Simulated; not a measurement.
# C4H4FN: single points with varied inputs, part 2 of 2

Gaussian basis; the settings change from run to run. The steps go on from the part before.

### 9 B97/cc-pVTZ

This run has finite nuclei.

Contents of in.yaml:

```yaml
crystal:
  periodic: [false, false, false]
  atoms:
    - {symbol: F, position_ang: [1.907568, 0.395675, -1.476477]}
    - {symbol: C, position_ang: [0.899051, 0.102177, -0.669795]}
    - {symbol: C, position_ang: [0.543946, -1.074861, -0.084891]}
    - {symbol: C, position_ang: [-0.625236, -0.782281, 0.673222]}
    - {symbol: C, position_ang: [-0.918448, 0.543021, 0.512309]}
    - {symbol: N, position_ang: [0.032064, 1.081129, -0.320971]}
    - {symbol: H, position_ang: [1.054228, -2.017875, -0.187294]}
    - {symbol: H, position_ang: [-1.186500, -1.481415, 1.272420]}
    - {symbol: H, position_ang: [-1.713383, 1.148796, 0.913614]}
    - {symbol: H, position_ang: [0.090013, 2.034632, -0.629236]}
basis:
  gaussian: {orbitals: cc-pVTZ, nuclear_model: gaussian}
hamiltonian: {xc: {name: B97}}
output: {forces: true}
```

On the command line:

```
$ dft run in.yaml --threads 4 --pin off --events-out ev --progress --plain --max-ram 10444MiB
```

Log:

```text
Functional definition: B97
  name "B97"
  cite "Becke, J. Chem. Phys. 107, 8554 (1997) doi:10.1063/1.475007"
  parameter cx = 0.1943
  parameter cx0 = 0.8094
  parameter cx1 = 0.5073
  parameter cx2 = 0.7481
  parameter css0 = 0.1737
  parameter css1 = 2.3487
  parameter css2 = -2.4868
  parameter cos0 = 0.9454
  parameter cos1 = 0.7471
  parameter cos2 = -4.5961
  exchange = spin_sum(e_x_unif_s*poly(b97_u_x, cx0, cx1, cx2)) + cx*exact_x
  correlation = spin_sum(e_c_pw_same_spin*poly(b97_u_same, css0, css1, css2))
      + integral(e_c_pw_opposite_spin*poly(b97_u_opposite, cos0, cos1, cos2))
1217 factors; their error is unknown
mean field evaluation 1: about -8410.5899 eV, gradient 6.4e1 eV
mean field evaluation 2: about -8403.7852 eV, gradient 8.2e1 eV
mean field evaluation 4: about -8419.3923 eV, gradient 5.8e0 eV
mean field evaluation 8: about -8419.4473 eV, gradient 3.0e-1 eV
mean field evaluation 16: about -8419.4474 eV, gradient 1.8e-4 eV
mean field -8419.44741843 eV, -309.4089857207 hartree, gradient 3.2e-5 eV, S^2 0.000000; 0 other end points of the search recorded, 0 dependent functions left out
the calculation of the forces begins
reference -8419.44743934 eV, -309.4089864893 hartree; 22, 22 occupied and 214, 214 virtual orbitals, 1217 factors
Total energy: -8419.44743934 eV, -309.4089864893 hartree
Atom 0 at     1.907568     0.395675    -1.476477 Å, force     0.280036     0.070461    -0.220911 eV/Å
Atom 1 at     0.899051     0.102177    -0.669795 Å, force     0.140053    -0.049857    -0.084777 eV/Å
Atom 2 at     0.543946    -1.074861    -0.084891 Å, force     0.145032    -0.357363    -0.003639 eV/Å
Atom 3 at    -0.625236    -0.782281     0.673222 Å, force    -0.190161    -0.272040     0.210901 eV/Å
Atom 4 at    -0.918448     0.543021     0.512309 Å, force    -0.348179     0.182164     0.202294 eV/Å
Atom 5 at     0.032064     1.081129    -0.320971 Å, force    -0.023737     0.378627    -0.091569 eV/Å
Atom 6 at     1.054228    -2.017875    -0.187294 Å, force     0.001830    -0.004358    -0.000168 eV/Å
Atom 7 at    -1.186500    -1.481415     1.272420 Å, force    -0.005260    -0.007191     0.005236 eV/Å
Atom 8 at    -1.713383     1.148796     0.913614 Å, force    -0.002379     0.005086     0.000644 eV/Å
Atom 9 at     0.090013     2.034632    -0.629236 Å, force     0.002766     0.054471    -0.018010 eV/Å
Dipole moment:    -0.176876     0.326379     0.035796 e Å
```

Wall time 4.7 s (4 threads of AMD EPYC 7B13, shared host); peak memory 0.65 GiB.

Largest force 0.442 eV/Å, dipole 1.79 D.

### 10 B3LYP5/STO-3G

Set apart from the defaults: charge -1, multiplicity 2, restricted open-shell orbitals, high accuracy.

in.yaml, as its differences from that of step 9:

```diff
@@ -14,4 +14,7 @@
 basis:
-  gaussian: {orbitals: cc-pVTZ, nuclear_model: gaussian}
-hamiltonian: {xc: {name: B97}}
+  gaussian: {orbitals: STO-3G}
+total_charge: -1
+magnetization: {spin_polarized: false, initial_magnetization: 1}
+hamiltonian: {xc: {name: B3LYP5}}
+accuracy: high
 output: {forces: true}
```

Same command.

Log:

```text
Functional definition: B3LYP5
  name "B3LYP5"
  cite "Stephens, Devlin, Chabalowski & Frisch, J. Phys. Chem. 98, 11623 (1994) doi:10.1021/j100096a001"
  cite "Becke, Phys. Rev. A 38, 3098 (1988) doi:10.1103/PhysRevA.38.3098"
  cite "Lee, Yang & Parr, Phys. Rev. B 37, 785 (1988) doi:10.1103/PhysRevB.37.785"
  cite "Vosko, Wilk & Nusair, Can. J. Phys. 58, 1200 (1980) doi:10.1139/p80-159"
  parameter a0 = 0.2
  parameter ax = 0.72
  parameter ac = 0.81
  exchange = (1 - a0 - ax)*slater_x + ax*b88_x + a0*exact_x
  correlation = (1 - ac)*vwn5_c + ac*lyp_c
737 factors; integrals over basis functions are off by at most 5.7e-9 eV
mean field evaluation 1: about -8292.2371 eV, gradient 3.0e1 eV
mean field evaluation 2: about -8292.1998 eV, gradient 3.0e1 eV
mean field evaluation 4: about -8295.8904 eV, gradient 1.1e1 eV
mean field evaluation 8: about -8296.2794 eV, gradient 1.6e-1 eV
mean field evaluation 16: about -8296.2708 eV, gradient 5.0e-5 eV
mean field evaluation 32: about -8296.1563 eV, gradient 4.7e0 eV
mean field -8296.27084234 eV, -304.8823300418 hartree, gradient 1.1e-8 eV, S^2 0.750000; 3 other end points of the search recorded, 0 dependent functions left out
the calculation of the forces begins
reference -8296.27087360 eV, -304.8823311903 hartree; 23, 22 occupied and 11, 12 virtual orbitals, 737 factors
Total energy: -8296.27087360 eV, -304.8823311903 hartree
Atom 0 at     1.907568     0.395675    -1.476477 Å, force     3.397178     0.923891    -2.699324 eV/Å
Atom 1 at     0.899051     0.102177    -0.669795 Å, force     2.697243    -2.636313    -1.200049 eV/Å
Atom 2 at     0.543946    -1.074861    -0.084891 Å, force    -1.726925    -2.195818     1.856719 eV/Å
Atom 3 at    -0.625236    -0.782281     0.673222 Å, force     1.162700    -3.749828     0.214917 eV/Å
Atom 4 at    -0.918448     0.543021     0.512309 Å, force    -4.594462     1.437385     2.897582 eV/Å
Atom 5 at     0.032064     1.081129    -0.320971 Å, force    -0.666746     5.374814    -1.028315 eV/Å
Atom 6 at     1.054228    -2.017875    -0.187294 Å, force     0.249497    -0.528794    -0.030873 eV/Å
Atom 7 at    -1.186500    -1.481415     1.272420 Å, force    -0.271768    -0.434752     0.316862 eV/Å
Atom 8 at    -1.713383     1.148796     0.913614 Å, force    -0.330363     0.263517     0.163672 eV/Å
Atom 9 at     0.090013     2.034632    -0.629236 Å, force     0.083646     1.545900    -0.491191 eV/Å
Dipole moment:     0.310940     0.366096    -0.325723 e Å
```

Run time: 2 s. Hardware: 4 threads of AMD EPYC 7B13, shared host.

Largest force 5.619 eV/Å.

### 11 All runs side by side

```
               level  charge  multiplicity               geometry  functions  energy (eV)   time
   B97M-V/def2-TZVPP       0             1                relaxed        242    -8421.621  5.5 s
r2SCAN50/aug-cc-pVTZ       0             1                relaxed        368    -8416.136  9.5 s
   HSE06/def2-mTZVPP       0             3                relaxed        144    -8412.843   10 s
  PBE-QIDH/def2-SVPD       0             1                relaxed        155    -8401.244  6.5 s
  HSE06/ANO-RCC-VTZP       0             1                relaxed        236    -8418.270  3.6 s
 wB97M-V/def2-mTZVPP       1             2  relaxed, point charge        144    -8413.796   42 s
          B97/STO-3G      -1             2                relaxed         34    -8299.407    6 s
         B97/cc-pVTZ       0             1                relaxed        236    -8419.447  4.7 s
       B3LYP5/STO-3G      -1             2                relaxed         34    -8296.271    2 s
```

### 12 What came out

The summary covers parts 1 to 2.

| quantity | value |
| --- | --- |
| runs | 9 |
| quickest | B3LYP5/STO-3G, 2 s |
| slowest | wB97M-V/def2-mTZVPP, 42 s |
| spread of total energies, same state and geometry | 20.4 eV |
| dipole, same state and geometry | 1.78 to 1.82 D |

**Reading.** wB97M-V/def2-mTZVPP took 21 times as long as B3LYP5/STO-3G. The jobs differ in tasks and options as well as level. The totals spread over 20 eV; they can't be compared across methods or bases. At the PBE0-D4/def2-TZVP geometry and in the same state, runs without warnings or point charges leave forces up to 0.81 eV/Å (r2SCAN50/aug-cc-pVTZ). At that geometry and state the dipole changes by 2 % between the lowest and highest value.
